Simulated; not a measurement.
C2H6O2, singlet: a pair in one relaxed arrangement.

in.yaml

```yaml
crystal:
  periodic: [false, false, false]
  atoms:
    - {symbol: C, position_ang: [-0.189169, -0.160971, -1.784134]}
    - {symbol: H, position_ang: [-0.355282, 0.073358, -2.834874]}
    - {symbol: H, position_ang: [-0.274452, 0.753563, -1.195896]}
    - {symbol: H, position_ang: [0.810097, -0.586178, -1.675626]}
    - {symbol: H, position_ang: [-0.941608, -0.885117, -1.466491]}
    - {symbol: O, position_ang: [0.295663, -0.759445, 1.506671]}
    - {symbol: C, position_ang: [0.192980, 0.420907, 2.117427]}
    - {symbol: O, position_ang: [-0.041773, 1.461074, 1.577269]}
    - {symbol: H, position_ang: [0.146567, -0.614894, 0.558250]}
    - {symbol: H, position_ang: [0.356876, 0.297704, 3.197505]}
basis:
  gaussian: {orbitals: "def2-TZVPPD.json"}
hamiltonian: {xc: pbe, dispersion: d4}
```

The basis file named in the input lies beside it (Basis Set Exchange, JSON).

Run by:

```bash
dft run in.yaml --threads 4 --pin off --events-out ev --progress --plain --max-ram 9574MiB
```

Output of the program:

```
Functional definition: PBE
  name "PBE"
  cite "Perdew, Burke & Ernzerhof, Phys. Rev. Lett. 77, 3865 (1996) doi:10.1103/PhysRevLett.77.3865"
  parent pbe
  parameter kappa = 0.804
  parameter beta = 0.06672455060314922
  exchange = pbe_x(kappa = kappa, mu = beta*pi^2/3)
  correlation = pbe_c(beta = beta)
1070 factors; their error is unknown
mean field evaluation 1: about -6248.4999 eV, gradient 8.4e1 eV
mean field evaluation 2: about -6221.2874 eV, gradient 1.4e2 eV
mean field evaluation 4: about -6261.4572 eV, gradient 1.4e1 eV
mean field evaluation 8: about -6261.7680 eV, gradient 2.2e-1 eV
mean field evaluation 16: about -6261.7396 eV, gradient 3.0e-4 eV
mean field -6261.73955507 eV, -230.1146842894 hartree, gradient 7.9e-5 eV, S^2 0.000000; 0 other end points of the search recorded, 0 dependent functions left out
reference -6261.73961125 eV, -230.1146863538 hartree; 17, 17 occupied and 239, 239 virtual orbitals, 1070 factors
Total energy: -6261.84272735 eV, -230.1184758005 hartree
```

The run took about 2 s on 4 CPU threads of an Intel Xeon Platinum 8375C (shared host).
